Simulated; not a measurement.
In LDA in a plane-wave PAW code, Pt in the fcc (Cu type) structure (Fm-3m) relaxes to a = 3.894 Å. Pt has 12 nearest neighbours from 2.75 Å (cuboctahedral).

Electronic character: metallic (no gap).

Measured, for comparison: a (Å) 3.913 [static lattice; 0 K; as given in Daniel Mejia-Rodriguez, S. B. Trickey, Physical review. B. (2018), arXiv:1807.09216] against 3.894. The calculation is for a static lattice.

The LDA relaxation kept the symmetry of its start. No spin polarisation was allowed. Scalar-relativistic: spin–orbit coupling is off unless named, which matters more the heavier the elements.

Potentials: the later of the program's two PAW sets.
